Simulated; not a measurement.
Task: Au (fcc (Cu type), space group No. 225) is relaxed with DFT-PBE with PAW potentials. What lattice parameters of the conventional cell result?

Result: a = 4.157 Å.

Measured, for comparison: a (Å) 4.062 [static lattice; 0 K; as given in Daniel Mejia-Rodriguez, S. B. Trickey, Physical review. B. (2018), arXiv:1807.09216] against 4.157. The calculation is for a static lattice.

Space group Fm-3m (fcc (Cu type)). The PBE relaxation kept the symmetry of its start. Scalar-relativistic: spin–orbit coupling is off unless named, which matters more the heavier the elements.

Potentials: the earlier of the program's two PAW sets.
